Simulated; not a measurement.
Task: CsI (CsCl type, Pm-3m) is relaxed with the unnamed program at the LDA level (PAW). What lattice parameters of the conventional cell result?

Result: a = 4.401 Å.

Task: Is it a metal or does it have a gap at this level?

Result: A gap of 3.80 eV, indirect.

Measured, for comparison: gap (eV) 6.20 [temperature not stated; as given in arXiv:cond-mat/9809176] against 3.80 (no spin–orbit coupling). The calculation is for a static lattice.

The cell was relaxed with LDA under the symmetry of its start. Scalar-relativistic: spin–orbit coupling is off unless named, which matters more the heavier the elements.

Potentials: the later of the program's two PAW sets.
